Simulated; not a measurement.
**BN (singlet): one geometry, many settings at distance B1–N2 = 1.516 Å**

What do other methods and options give for BN (singlet) at this geometry, and how long do they take?

Method: the settings change from run to run; program: unnamed code, Gaussian basis.

23 further runs of the same task are left out: 2 for a known fault of the program, 16 that didn't finish, 5 set aside as unsound or not needed.

## Step 1: The geometry

The geometry derives from a PBE0/def2-TZVP stationary point (not a proven minimum). One bond is set to the value named and the two fragments are kept rigid.

2 atoms, charge 0, spin multiplicity 1.

Atoms are counted from 1 here; the program's logs count them from 0.

Bond lengths: B1–N2 1.516 Å.

## Step 2: CCSDT(Q)/B on UHF/STO-3G

The input, in.yaml:

```yaml
crystal:
  periodic: [false, false, false]
  atoms:
    - {symbol: B, position_ang: [0.000000, 0.000000, 0.000000]}
    - {symbol: N, position_ang: [0.000000, 0.000000, 1.516000]}
basis:
  gaussian: {orbitals: STO-3G}
magnetization: {spin_polarized: true, initial_magnetization: 0}
correlation: {method: ccsdt_q_b, electrons: all}
accuracy: high
```

On the command line:

```bash
$ dft run in.yaml --threads 1 --pin off --events-out ev --progress --plain --max-ram 2393MiB
```

The program printed, cut to the lines that bear on the results:

```text
Functional definition: HF
  name "HF"
  cite "Fock, Z. Phys. 61, 126 (1930) doi:10.1007/BF01340294"
  parent pbe
[...]
149 factors; integrals over basis functions are off by at most 7.4e-9 eV
[...]
mean field -2120.77195413 eV, -77.9369318033 hartree, gradient 1.5e-8 eV, S^2 1.710276; 24 other end points of the search recorded, 0 dependent functions left out
determinant -2120.77195413 eV, -77.9369318033 hartree, with singles and doubles -2122.97864095 eV, -78.0180260483 hartree
determinant -2119.75955518 eV, -77.8997268283 hartree, with singles and doubles -2122.06015334 eV, -77.9842722514 hartree
determinant -2119.73913515 eV, -77.8989764061 hartree, with singles and doubles -2122.09779563 eV, -77.9856555800 hartree
determinant -2119.59346435 eV, -77.8936231029 hartree, with singles and doubles -2122.36159578 eV, -77.9953500566 hartree
determinant -2119.39564680 eV, -77.8863534420 hartree, with singles and doubles -2122.65522930 eV, -78.0061408894 hartree
determinant -2119.37653396 eV, -77.8856510578 hartree, with singles and doubles -2121.81373392 eV, -77.9752165047 hartree
determinant -2117.52892383 eV, -77.8177526383 hartree, with singles and doubles -2120.19971860 eV, -77.9159025355 hartree
determinant -2116.31293009 eV, -77.7730656925 hartree, with singles and doubles -2117.80787591 eV, -77.8280039378 hartree
determinant -2116.15217910 eV, -77.7671582025 hartree, with singles and doubles -2122.51622263 eV, -78.0010324886 hartree
determinant -2120.77195413 eV, -77.9369318033 hartree, with singles and doubles -2123.02411033 eV, -78.0196970171 hartree
determinant -2119.39564680 eV, -77.8863534420 hartree, with no singles and doubles
determinant -2116.15217910 eV, -77.7671582025 hartree, with singles and doubles -2122.52806717 eV, -78.0014677672 hartree
[...]
reference -2116.15217910 eV, -77.7671582025 hartree; 6, 6 occupied and 4, 4 virtual orbitals, 149 factors
second order -5.77421597 eV of doubles, -0.00000000 eV of singles
cycle   1  -4.42378319 eV  change     1.4e0 eV  update   3.2e-1
[...]
cycle  33  -6.97631241 eV  change  -6.8e-10 eV  update  2.1e-10
perturbative correction -0.00235788 eV, -0.0000866504 hartree
Total energy: -2123.13084938 eV, -78.0236196051 hartree
```

Wall time 3.8 s (1 thread of Arm Neoverse V2, shared host).

From the report: ⟨S²⟩ of the determinant 0.000 (pure singlet: 0.00); correlation -6.9787 eV; T1 0.074; largest double amplitude 0.33.

## Step 3: CCSDT on UHF/6-31G

in.yaml, as its differences from that of step 2:

```diff
@@ -6,5 +6,6 @@
 basis:
-  gaussian: {orbitals: STO-3G}
+  gaussian: {orbitals: 6-31G}
 magnetization: {spin_polarized: true, initial_magnetization: 0}
-correlation: {method: ccsdt_q_b, electrons: all}
+correlation: {method: ccsdt, electrons: outside_noble_gas}
 accuracy: high
+output: {forces: true}
```

Launched as before.

The program printed, cut to the lines that bear on the results:

```text
Functional definition: HF
  name "HF"
  cite "Fock, Z. Phys. 61, 126 (1930) doi:10.1007/BF01340294"
  parent pbe
[...]
418 factors; integrals over basis functions are off by at most 2.8e-9 eV
[...]
mean field -2148.11658697 eV, -78.9418285256 hartree, gradient 9.7e-8 eV, S^2 1.617824; 24 other end points of the search recorded, 0 dependent functions left out
determinant -2148.11658697 eV, -78.9418285256 hartree, with singles and doubles -2151.67549460 eV, -79.0726159687 hartree
determinant -2147.38258391 eV, -78.9148544106 hartree, with singles and doubles -2151.01289475 eV, -79.0482658733 hartree
determinant -2147.37570396 eV, -78.9146015772 hartree, with singles and doubles -2151.11874053 eV, -79.0521556338 hartree
determinant -2147.21662404 eV, -78.9087554977 hartree, with singles and doubles -2151.01683816 eV, -79.0484107909 hartree
[...]
determinant -2147.15697061 eV, -78.9065632746 hartree, with singles and doubles -2151.56946055 eV, -79.0687192891 hartree
determinant -2144.47490367 eV, -78.8079991325 hartree, with singles and doubles -2151.24233417 eV, -79.0566976164 hartree
2 core orbitals not correlated: weight in the atoms' cores, before any rotation towards them, 1.000 or more for the frozen orbitals, at most 0.000 for the correlated occupied ones
reference -2144.47490367 eV, -78.8079991325 hartree; 4, 4 occupied and 12, 12 virtual orbitals, 418 factors
second order -6.43352356 eV of doubles, -0.00000000 eV of singles
cycle   1  -5.26591006 eV  change     1.2e0 eV  update   2.8e-1
[...]
cycle  35  -7.36951639 eV  change   1.6e-10 eV  update  4.4e-10
[...]
Total energy: -2151.84442006 eV, -79.0788238646 hartree
Atom 0 at     0.000000     0.000000     0.000000 Å, force    -0.000000     0.000000     6.504529 eV/Å
Atom 1 at     0.000000     0.000000     1.516000 Å, force     0.000000    -0.000000    -6.504529 eV/Å
Dipole moment:    -0.000000    -0.000000    -0.368941 e Å
```

Wall time 4.4 s (1 thread of Arm Neoverse V2, shared host).

From the report: ⟨S²⟩ of the determinant 0.000 (pure singlet: 0.00); correlation -7.3695 eV; T1 0.081; largest double amplitude 0.32.

## Step 4: CCSDT(Q)/B on UHF/6-31G

The input, in.yaml:

```yaml
crystal:
  periodic: [false, false, false]
  atoms:
    - {symbol: B, position_ang: [0.000000, 0.000000, 0.000000]}
    - {symbol: N, position_ang: [0.000000, 0.000000, 1.516000]}
basis:
  gaussian: {orbitals: 6-31G, point_charges: [{charge: 1.00, position_ang: [3.998, -0.951, 0.402]}]}
magnetization: {spin_polarized: true, initial_magnetization: 0}
correlation: {method: ccsdt_q_b, electrons: outside_noble_gas}
```

The command is unchanged.

The program printed, cut to the lines that bear on the results:

```text
Functional definition: HF
  name "HF"
  cite "Fock, Z. Phys. 61, 126 (1930) doi:10.1007/BF01340294"
  parent pbe
[...]
405 factors; integrals over basis functions are off by at most 8.6e-8 eV
[...]
mean field -2148.15574019 eV, -78.9432673797 hartree, gradient 2.8e-6 eV, S^2 1.614995; 23 other end points of the search recorded, 0 dependent functions left out
determinant -2148.15574019 eV, -78.9432673797 hartree, with singles and doubles -2151.72403655 eV, -79.0743998521 hartree
determinant -2148.01242234 eV, -78.9380005461 hartree, with singles and doubles -2151.60243181 eV, -79.0699309605 hartree
determinant -2147.51287740 eV, -78.9196426079 hartree, with singles and doubles -2151.47966615 eV, -79.0654194057 hartree
determinant -2147.20355526 eV, -78.9082752289 hartree, with singles and doubles -2150.79801620 eV, -79.0403692322 hartree
determinant -2147.12868715 eV, -78.9055238767 hartree, with singles and doubles -2151.42561580 eV, -79.0634330920 hartree
[...]
determinant -2147.41074437 eV, -78.9158892883 hartree, with singles and doubles -2151.70398174 eV, -79.0736628518 hartree
determinant -2147.41074437 eV, -78.9158892883 hartree, with singles and doubles -2151.74216466 eV, -79.0750660481 hartree
2 core orbitals not correlated: weight in the atoms' cores, before any rotation towards them, 1.000 or more for the frozen orbitals, at most 0.000 for the correlated occupied ones
reference -2148.15574019 eV, -78.9432673797 hartree; 4, 4 occupied and 12, 12 virtual orbitals, 405 factors
second order -2.40716033 eV of doubles, -0.00000000 eV of singles
cycle   1  -2.67707279 eV  change   -2.7e-1 eV  update   9.6e-2
[...]
cycle  46  -3.94540914 eV  change    2.0e-7 eV  update   4.1e-7
perturbative correction -0.07597925 eV, -0.0027921860 hartree
WARN: in the space of 8 natural orbitals, full CI finds another state of this spin 0.285 eV below this run's state, or below the method's energy where it doesn't find this run's state
WARN: the results are in doubt because among natural orbitals full CI differs from the method by +0.493 eV
Total energy: -2152.17712858 eV, -79.0910506771 hartree
In doubt: among natural orbitals full CI differs from the method by +0.493 eV
```

Wall time 3 s (1 thread of Arm Neoverse V2, shared host).

From the report: ⟨S²⟩ of the determinant 1.615 (pure singlet: 0.00); correlation -4.0214 eV; T1 0.124; largest double amplitude 0.28. The determinant is far from a pure spin state, so its energy mixes those of several spin states (harmless only where they are near-degenerate, as at dissociation). Mind the lines of doubt at the end of the log.

## Step 5: CCSDT(Q) on RHF/6-31++G**

The input, in.yaml:

```yaml
crystal:
  periodic: [false, false, false]
  atoms:
    - {symbol: B, position_ang: [0.000000, 0.000000, 0.000000]}
    - {symbol: N, position_ang: [0.000000, 0.000000, 1.516000]}
basis:
  gaussian: {orbitals: "6-31++G**"}
magnetization: {spin_polarized: false}
correlation: {method: ccsdt_q, electrons: outside_noble_gas}
```

Same command.

The program printed, cut to the lines that bear on the results:

```text
Functional definition: HF
  name "HF"
  cite "Fock, Z. Phys. 61, 126 (1930) doi:10.1007/BF01340294"
  parent pbe
[...]
600 factors; integrals over basis functions are off by at most 1.2e-7 eV
[...]
mean field -2146.49489596 eV, -78.8822324802 hartree, gradient 1.9e-6 eV, S^2 0.000000; 14 other end points of the search recorded, 0 dependent functions left out; unrestricted orbitals would lower it
[...]
determinant -2146.49489596 eV, -78.8822324802 hartree, with singles and doubles -2152.31230128 eV, -79.0960181824 hartree
determinant -2145.13469080 eV, -78.8322458623 hartree, with singles and doubles -2153.48951899 eV, -79.1392801353 hartree
determinant -2136.37169903 eV, -78.5102118545 hartree, with singles and doubles -2141.74426008 eV, -78.7076498314 hartree
[...]
unrestricted determinant -2148.86584286 eV, -78.9693631714 hartree, S^2 1.5992
2 core orbitals not correlated: weight in the atoms' cores, before any rotation towards them, 1.000 or more for the frozen orbitals, at most 0.000 for the correlated occupied ones
reference -2145.13469080 eV, -78.8322458623 hartree; 4, 4 occupied and 32, 32 virtual orbitals, 600 factors
second order -8.08513744 eV of doubles, -0.00000000 eV of singles
cycle   1  -6.96494794 eV  change     1.1e0 eV  update   2.6e-1
[...]
cycle  21  -9.06651409 eV  change   -1.5e-7 eV  update   9.5e-7
perturbative correction -0.14639069 eV, -0.0053797588 hartree
Total energy: -2154.34759558 eV, -79.1708138684 hartree
```

It took 3.3 s on 1 thread of Arm Neoverse V2, shared host.

From the report: correlation -9.2129 eV; T1 0.077; largest double amplitude 0.27.

## Step 6: CCSD(T)/aug-cc-pVDZ

The input, in.yaml:

```yaml
crystal:
  periodic: [false, false, false]
  atoms:
    - {symbol: B, position_ang: [0.000000, 0.000000, 0.000000]}
    - {symbol: N, position_ang: [0.000000, 0.000000, 1.516000]}
basis:
  gaussian: {orbitals: aug-cc-pVDZ}
magnetization: {spin_polarized: false}
hamiltonian: {xc: {name: r2SCAN}}
correlation: {method: ccsd_t, electrons: outside_noble_gas}
```

The command is unchanged.

The program printed, cut to the lines that bear on the results:

```text
Functional definition: r2SCAN
  name "r2SCAN"
  cite "Furness, Kaplan, Ning, Perdew & Sun, J. Phys. Chem. Lett. 11, 8208 (2020) doi:10.1021/acs.jpclett.0c02405"
  cite "Furness, Kaplan, Ning, Perdew & Sun, J. Phys. Chem. Lett. 11, 9248 (2020) doi:10.1021/acs.jpclett.0c03077"
  parent r2scan
[...]
460 factors; integrals over basis functions are off by at most 8.4e-4 eV
[...]
mean field -2157.87102887 eV, -79.3002976535 hartree, gradient 1.8e-6 eV, S^2 0.000000; 11 other end points of the search recorded, 0 dependent functions left out; unrestricted orbitals would lower it
unrestricted determinant -2148.69330741 eV, -78.9630226106 hartree, S^2 1.3220
2 core orbitals not correlated: weight in the atoms' cores, before any rotation towards them, 1.000 or more for the frozen orbitals, at most 0.000 for the correlated occupied ones
reference -2144.83493519 eV, -78.8212300467 hartree; 4, 4 occupied and 40, 40 virtual orbitals, 460 factors
second order -10.01738802 eV of doubles, -0.36931302 eV of singles
cycle   1  -6.93792198 eV  change     3.4e0 eV  update   3.1e-1
[...]
cycle  29  -8.77118589 eV  change   -2.6e-6 eV  update   3.5e-6
perturbative correction -0.96235676 eV, -0.0353659585 hartree
WARN: the results are in doubt because among natural orbitals full CI differs from the method by -0.104 eV
Total energy: -2154.56847783 eV, -79.1789311413 hartree
In doubt: among natural orbitals full CI differs from the method by -0.104 eV
```

Wall time 7 s (1 thread of Arm Neoverse V2, shared host).

From the report: correlation -9.7335 eV; T1 0.049; largest double amplitude 0.21. The orbitals are Kohn-Sham ones, so correlation energy and T1 don't compare with those on Hartree-Fock orbitals. Mind the lines of doubt at the end of the log.

## Step 7: CCSDT(Q)/def2-mTZVP

The input, in.yaml:

```yaml
crystal:
  periodic: [false, false, false]
  atoms:
    - {symbol: B, position_ang: [0.000000, 0.000000, 0.000000]}
    - {symbol: N, position_ang: [0.000000, 0.000000, 1.516000]}
basis:
  gaussian: {orbitals: def2-mTZVP}
magnetization: {spin_polarized: false}
hamiltonian: {xc: {name: r2SCAN}}
correlation: {method: ccsdt_q, electrons: outside_noble_gas}
accuracy: high
scf: {omitted_lower_state_checks: [cluster_reference]}
```

Launched as before.

The program printed, cut to the lines that bear on the results:

```text
Functional definition: r2SCAN
  name "r2SCAN"
  cite "Furness, Kaplan, Ning, Perdew & Sun, J. Phys. Chem. Lett. 11, 8208 (2020) doi:10.1021/acs.jpclett.0c02405"
  cite "Furness, Kaplan, Ning, Perdew & Sun, J. Phys. Chem. Lett. 11, 9248 (2020) doi:10.1021/acs.jpclett.0c03077"
  parent r2scan
[...]
650 factors; integrals over basis functions are off by at most 3.5e-9 eV
[...]
mean field -2158.19431220 eV, -79.3121780967 hartree, gradient 2.3e-8 eV, S^2 0.000000; 9 other end points of the search recorded, 0 dependent functions left out; unrestricted orbitals would lower it
2 core orbitals not correlated: weight in the atoms' cores, before any rotation towards them, 1.000 or more for the frozen orbitals, at most 0.000 for the correlated occupied ones
reference -2145.03066699 eV, -78.8284230579 hartree; 4, 4 occupied and 32, 32 virtual orbitals, 650 factors
second order -10.23700919 eV of doubles, -0.38759856 eV of singles
cycle   1  -6.84776342 eV  change     3.8e0 eV  update   3.5e-1
[...]
cycle  34  -9.74761102 eV  change   2.2e-10 eV  update  6.5e-10
perturbative correction -0.16280311 eV, -0.0059829038 hartree
Total energy: -2154.94108111 eV, -79.1926240594 hartree
Checks for a lower state left out: cluster_reference
```

Run time: 13 s. Hardware: 1 thread of Arm Neoverse V2, shared host.

From the report: correlation -9.9104 eV; T1 0.015; largest double amplitude 0.26. The orbitals are Kohn-Sham ones, so correlation energy and T1 don't compare with those on Hartree-Fock orbitals.

## Step 8: The runs in one table

Where basis and cores are those of an earlier FCI/6-31G run (-2151.8813 eV), and the state is the same kind, the miss against it is given. † marks a result that the program doubts.

```
                                            level         correlated  functions  energy (eV)  from FCI (meV)   time
                         CCSDT(Q)/B on UHF/STO-3G                all         10   -2123.1308                  3.8 s
                               CCSDT on UHF/6-31G  outside noble gas         18   -2151.8444            36.9  4.4 s
CCSDT(Q)/B on UHF/6-31G (beside a point charge) †  outside noble gas         18   -2152.1771                    3 s
                        CCSDT(Q) on RHF/6-31++G**  outside noble gas         38   -2154.3476                  3.3 s
       CCSD(T)/aug-cc-pVDZ (on r2SCAN orbitals) †  outside noble gas         46   -2154.5685                    7 s
         CCSDT(Q)/def2-mTZVP (on r2SCAN orbitals)  outside noble gas         38   -2154.9411                   13 s
```

## Step 9: Outcome

```
quantity                                                   value
    runs                                                       6
quickest  CCSDT(Q)/B on UHF/6-31G (beside a point charge) †, 3 s
 slowest          CCSDT(Q)/def2-mTZVP (on r2SCAN orbitals), 13 s
```

Total energies in different bases, with other cores or another treatment of relativity can't be set against each other. CCSDT(Q)/def2-mTZVP (on r2SCAN orbitals) took 4 times as long as CCSDT(Q)/B on UHF/6-31G (beside a point charge) †; the jobs differ in more than the method.
